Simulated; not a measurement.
# P2H2 (triplet): correlated methods under varied settings at a displaced geometry (v1)

Aim: run P2H2 (triplet) at one geometry under a spread of methods and options, and see what each costs and gives.

Program: an electronic-structure code, Gaussian basis. Level of theory: the settings change from run to run. These are calculated values, not measurements.

30 further runs of the same task are left out: 9 that didn't finish, 21 set aside as unsound or not needed.

**1. What is computed**

The geometry is a PBE0/def2-TZVP stationary point (not a proven minimum) with its atoms shifted at random (size 0.040 Å).

4 atoms, charge 0, spin multiplicity 3.

Atoms are counted from 1 here; the program's logs count them from 0.

Bond lengths: P1–P2 2.169 Å, P1–H3 1.485 Å, P2–H4 1.395 Å. Angles: P2–P1–H3 93.2°, P1–P2–H4 96.2°.

**2. NEVPT2(12,8)/cc-pVDZ**

Contents of in.yaml:

```yaml
crystal:
  periodic: [false, false, false]
  atoms:
    - {symbol: P, position_ang: [-0.030812, -0.066102, 1.083668]}
    - {symbol: P, position_ang: [-0.031646, 0.064851, -1.081569]}
    - {symbol: H, position_ang: [1.011028, 0.981706, 1.229023]}
    - {symbol: H, position_ang: [0.908267, -0.943278, -1.293502]}
basis:
  gaussian: {orbitals: cc-pVDZ}
magnetization: {spin_polarized: false, initial_magnetization: 2}
correlation: {method: sc_nevpt2, electrons: valence, active_space: {window: {electrons: 12, orbitals: 8}, states: [{multiplicity: 3, weights: [0.5, 0.5, 0.5]}]}}
```

On the command line:

```bash
$ dft run in.yaml --threads 1 --pin off --events-out ev --progress --plain --max-ram 2393MiB
```

The program printed:

```text
Functional definition: HF
  name "HF"
  cite "Fock, Z. Phys. 61, 126 (1930) doi:10.1007/BF01340294"
  parent pbe
  exchange = exact_x
  correlation = 0
877 factors; integrals over basis functions are off by at most 1.5e-7 eV
mean field evaluation 1: about -18573.2768 eV, gradient 8.9e0 eV
mean field evaluation 2: about -18573.3018 eV, gradient 9.0e0 eV
mean field evaluation 4: about -18574.2249 eV, gradient 9.5e-1 eV
mean field evaluation 8: about -18574.2344 eV, gradient 4.7e-3 eV
mean field -18574.23439841 eV, -682.5905240732 hartree, gradient 3.0e-6 eV, S^2 2.000000; 0 other end points of the search recorded, 0 dependent functions left out
reference -18574.23439841 eV, -682.5905240732 hartree; 17, 15 occupied and 29, 31 virtual orbitals, 877 factors
state -18574.67950923 eV, -682.6068815943 hartree
state -18572.17721083 eV, -682.5149238242 hartree
state -18571.99823293 eV, -682.5083465078 hartree
state -18574.67950923 eV, -682.6068815943 hartree; corrected -18579.47465302 eV, -682.7830998783 hartree
state -18572.17721083 eV, -682.5149238242 hartree; corrected -18576.99620514 eV, -682.6920185986 hartree
state -18571.99823293 eV, -682.5083465078 hartree; corrected -18576.83648024 eV, -682.6861488168 hartree
Total energy: -18577.76911280 eV, -682.7204224313 hartree
```

Run time: 2.5 s. Hardware: 1 thread of Arm Neoverse V1, shared host.

From the report: 784 determinants; active occupations (of the averaged states) 2.00, 2.00, 1.99, 1.94, 1.37, 1.35, 1.32, 0.04.

**3. HF/def2-mTZVP**

Contents of in.yaml:

```yaml
crystal:
  periodic: [false, false, false]
  atoms:
    - {symbol: P, position_ang: [-0.030812, -0.066102, 1.083668]}
    - {symbol: P, position_ang: [-0.031646, 0.064851, -1.081569]}
    - {symbol: H, position_ang: [1.011028, 0.981706, 1.229023]}
    - {symbol: H, position_ang: [0.908267, -0.943278, -1.293502]}
basis:
  gaussian: {orbitals: def2-mTZVP}
magnetization: {spin_polarized: false, initial_magnetization: 2}
hamiltonian: {xc: hf}
scf: {lower_state_search: off}
output: {orbitals: {seedname: orbitals}}
```

Launched as before.

The program printed:

```text
Functional definition: HF
  name "HF"
  cite "Fock, Z. Phys. 61, 126 (1930) doi:10.1007/BF01340294"
  parent pbe
  exchange = exact_x
  correlation = 0
these checks for a lower state are left out or cut short: stability, starts, cluster_reference, orbital_swaps, neighbouring_geometries, increment
420 factors; integrals over basis functions are off by at most 1.1e-3 eV
mean field evaluation 1: about -18573.0456 eV, gradient 9.5e0 eV
mean field evaluation 2: about -18573.0500 eV, gradient 9.5e0 eV
mean field evaluation 4: about -18574.1147 eV, gradient 1.0e0 eV
mean field evaluation 8: about -18574.1253 eV, gradient 1.3e-3 eV
mean field -18574.12531509 eV, -682.5865153352 hartree, gradient 1.2e-6 eV, S^2 2.000000; 0 other end points of the search recorded, 0 dependent functions left out
reference -18574.12531509 eV, -682.5865153352 hartree; 17, 15 occupied and 33, 35 virtual orbitals, 420 factors
Total energy: -18574.12531509 eV, -682.5865153352 hartree
Checks for a lower state left out: stability, starts, cluster_reference, orbital_swaps, neighbouring_geometries, increment
```

Wall time 0.24 s (1 thread of Arm Neoverse V1, shared host).

**4. CCSDT(Q)/B on ROHF/6-31G**

in.yaml: that of step 3 with these lines changed.

```diff
@@ -8,6 +8,7 @@
 basis:
-  gaussian: {orbitals: def2-mTZVP}
+  gaussian: {orbitals: 6-31G}
 magnetization: {spin_polarized: false, initial_magnetization: 2}
-hamiltonian: {xc: hf}
+hamiltonian: {pseudopotentials: {relativity: none}}
+correlation: {method: ccsdt_q_b, electrons: outside_noble_gas}
 scf: {lower_state_search: off}
-output: {orbitals: {seedname: orbitals}}
+output: {forces: true}
```

Same command.

The program printed:

```text
Functional definition: HF
  name "HF"
  cite "Fock, Z. Phys. 61, 126 (1930) doi:10.1007/BF01340294"
  parent pbe
  exchange = exact_x
  correlation = 0
these checks for a lower state are left out or cut short: starts, cluster_reference, orbital_swaps, neighbouring_geometries, increment
620 factors; integrals over basis functions are off by at most 4.6e-8 eV
mean field evaluation 1: about -18570.3428 eV, gradient 8.5e0 eV
mean field evaluation 2: about -18570.3473 eV, gradient 8.5e0 eV
mean field evaluation 4: about -18571.1547 eV, gradient 5.8e-1 eV
mean field evaluation 8: about -18571.1597 eV, gradient 1.8e-2 eV
mean field -18571.15969511 eV, -682.4775308111 hartree, gradient 2.4e-6 eV, S^2 2.000000; 0 other end points of the search recorded, 0 dependent functions left out
10 core orbitals not correlated: weight in the atoms' cores, before any rotation towards them, 1.000 or more for the frozen orbitals, at most 0.000 for the correlated occupied ones
reference -18571.15969511 eV, -682.4775308111 hartree; 7, 5 occupied and 13, 15 virtual orbitals, 620 factors
second order -2.36922316 eV of doubles, -0.04665423 eV of singles
cycle   1  -2.88318413 eV  change   -4.7e-1 eV  update   7.2e-2
cycle   2  -3.15667476 eV  change   -2.7e-1 eV  update   3.2e-2
cycle   3  -3.20448305 eV  change   -4.8e-2 eV  update   1.6e-2
cycle   4  -3.21395964 eV  change   -9.5e-3 eV  update   9.4e-3
cycle   5  -3.21578830 eV  change   -1.8e-3 eV  update   4.2e-3
cycle   6  -3.21581937 eV  change   -3.1e-5 eV  update   1.9e-3
cycle   7  -3.21587112 eV  change   -5.2e-5 eV  update   1.0e-3
cycle   8  -3.21625102 eV  change   -3.8e-4 eV  update   4.9e-4
cycle   9  -3.21605632 eV  change    1.9e-4 eV  update   2.2e-4
cycle  10  -3.21600282 eV  change    5.4e-5 eV  update   9.6e-5
cycle  11  -3.21601887 eV  change   -1.6e-5 eV  update   4.7e-5
cycle  12  -3.21602419 eV  change   -5.3e-6 eV  update   2.0e-5
cycle  13  -3.21602763 eV  change   -3.4e-6 eV  update   1.0e-5
cycle  14  -3.21601965 eV  change    8.0e-6 eV  update   4.5e-6
cycle  15  -3.21601509 eV  change    4.6e-6 eV  update   1.9e-6
cycle  16  -3.21601453 eV  change    5.6e-7 eV  update   9.5e-7
perturbative correction -0.00390237 eV, -0.0001434094 hartree
the calculation of the forces begins
Total energy: -18574.37961201 eV, -682.5958605745 hartree
Atom 0 at    -0.030812    -0.066102     1.083668 Å, force     0.162324     0.234920     2.236742 eV/Å
Atom 1 at    -0.031646     0.064851    -1.081569 Å, force    -1.084707     0.996446    -2.063050 eV/Å
Atom 2 at     1.011028     0.981706     1.229023 Å, force    -0.114598    -0.141653     0.275383 eV/Å
Atom 3 at     0.908267    -0.943278    -1.293502 Å, force     1.036982    -1.089714    -0.449075 eV/Å
Dipole moment:     0.281130    -0.038099    -0.010185 e Å
Checks for a lower state left out: starts, cluster_reference, orbital_swaps, neighbouring_geometries, increment
```

It took 28 s on 1 thread of Arm Neoverse V1, shared host; peak memory 0.36 GiB.

From the report: correlation -3.2199 eV; T1 0.025; largest double amplitude 0.06.

**5. CISD/cc-pVTZ-DK**

Contents of in.yaml:

```yaml
crystal:
  periodic: [false, false, false]
  atoms:
    - {symbol: P, position_ang: [-0.030812, -0.066102, 1.083668]}
    - {symbol: P, position_ang: [-0.031646, 0.064851, -1.081569]}
    - {symbol: H, position_ang: [1.011028, 0.981706, 1.229023]}
    - {symbol: H, position_ang: [0.908267, -0.943278, -1.293502]}
basis:
  gaussian: {orbitals: cc-pVTZ-DK}
magnetization: {spin_polarized: false, initial_magnetization: 2}
correlation: {active_space: {ras: {orbitals: [5, 2, 79], electrons: 12, max_holes: 2, max_particles: 2}, fixed_orbitals: true}}
```

Launched as before.

The program printed:

```text
Functional definition: HF
  name "HF"
  cite "Fock, Z. Phys. 61, 126 (1930) doi:10.1007/BF01340294"
  parent pbe
  exchange = exact_x
  correlation = 0
542 factors; integrals over basis functions are off by at most 1.2e-3 eV
mean field evaluation 1: about -18618.2270 eV, gradient 9.1e0 eV
mean field evaluation 2: about -18618.2374 eV, gradient 9.1e0 eV
mean field evaluation 4: about -18619.2786 eV, gradient 1.1e0 eV
mean field evaluation 8: about -18619.2893 eV, gradient 2.5e-3 eV
mean field -18619.28933372 eV, -684.2462624064 hartree, gradient 2.4e-6 eV, S^2 2.000000; 0 other end points of the search recorded, 0 dependent functions left out
reference -18619.28933372 eV, -684.2462624064 hartree; 17, 15 occupied and 79, 81 virtual orbitals, 542 factors
state -18626.84777190 eV, -684.5240298864 hartree
Total energy: -18626.84777190 eV, -684.5240298864 hartree
Relativity: scalar
```

Wall time 44 s (1 thread of Arm Neoverse V1, shared host); peak memory 0.67 GiB.

From the report: 1,357,506 determinants.

**6. CISD/cc-pVTZ**

in.yaml: that of step 5 with these lines changed.

```diff
@@ -8,4 +8,5 @@
 basis:
-  gaussian: {orbitals: cc-pVTZ-DK}
+  gaussian: {orbitals: cc-pVTZ}
 magnetization: {spin_polarized: false, initial_magnetization: 2}
 correlation: {active_space: {ras: {orbitals: [5, 2, 79], electrons: 12, max_holes: 2, max_particles: 2}, fixed_orbitals: true}}
+accuracy: high
```

Same command.

The program printed:

```text
Functional definition: HF
  name "HF"
  cite "Fock, Z. Phys. 61, 126 (1930) doi:10.1007/BF01340294"
  parent pbe
  exchange = exact_x
  correlation = 0
1552 factors; integrals over basis functions are off by at most 3.7e-9 eV
mean field evaluation 1: about -18573.8818 eV, gradient 9.1e0 eV
mean field evaluation 2: about -18573.8892 eV, gradient 9.1e0 eV
mean field evaluation 4: about -18574.9354 eV, gradient 1.1e0 eV
mean field evaluation 8: about -18574.9464 eV, gradient 2.5e-3 eV
mean field -18574.94641727 eV, -682.6166902837 hartree, gradient 2.9e-8 eV, S^2 2.000000; 0 other end points of the search recorded, 0 dependent functions left out
reference -18574.94641727 eV, -682.6166902837 hartree; 17, 15 occupied and 79, 81 virtual orbitals, 1552 factors
state -18582.50154248 eV, -682.8943360142 hartree
Total energy: -18582.50154248 eV, -682.8943360142 hartree
```

Run time: 52 s. Hardware: 1 thread of Arm Neoverse V1, shared host; peak memory 0.71 GiB.

From the report: 1,357,506 determinants.

**7. All runs side by side**

```csv
level,correlated,functions,energy (eV),time
"NEVPT2(12,8)/cc-pVDZ (mean of several states)",valence,46,-18577.7691,2.5 s
HF/def2-mTZVP,,50,-18574.1253,0.24 s
CCSDT(Q)/B on ROHF/6-31G,outside noble gas,30,-18574.3796,28 s
CISD/cc-pVTZ-DK,outside noble gas,96,-18626.8478,44 s
CISD/cc-pVTZ,outside noble gas,96,-18582.5015,52 s
```

**8. Results**

| quantity | value |
| --- | --- |
| runs | 5 |
| quickest | HF/def2-mTZVP, 0.24 s |
| slowest | CISD/cc-pVTZ, 52 s |

**Reading.** Total energies in different bases, with other cores or another treatment of relativity can't be set against each other. CISD/cc-pVTZ took 215 times as long as HF/def2-mTZVP; the jobs differ in more than the method.
